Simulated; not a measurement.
In DFT-LDA with PAW potentials, Ga$_{2}$O$_{3}$ in the monoclinic phase (C2/m; Pearson symbol mS20) relaxes to a = 12.135 Å, b = 3.016 Å, c = 5.751 Å, β = 103.7°. Ga on 4i has 4 nearest neighbours from 1.82 Å (tetrahedral); Ga on 4i has 6 nearest neighbours from 1.92 Å (octahedral). Its formation energy from the elements is -194 kJ/mol of atoms, with no fitted shifts.

It is gapped at this level: 2.49 eV (smallest direct gap 2.52 eV). Electrons at the band edge weigh 0.24, 0.25, 0.25 mₑ (principal values). The hole mass is 2.9, 3.2, 4.4 mₑ (principal values).

Born charges are Ga +2.88 to +3.25, O -2.16 to -1.97 e. Without the LO–TO term the highest mode at Γ lies at 94.0 meV.

Measured, for comparison: gap (eV) 4.85 [ARPES, indirect, as cited; room temperature; as given in Kelsey A. Mengle, Guangsha Shi, Dylan Bayerl et al., Applied Physics Letters (2016), arXiv:1902.02681] against 2.49 (no spin–orbit coupling). The calculation is for a static lattice.

The LDA relaxation kept the symmetry of its start. The references are the lowest solids computed at this level, not always the standard phases (solids in place of the gases). Spin–orbit coupling is left out wherever it is not named.

Potentials: the later of the program's two PAW sets.
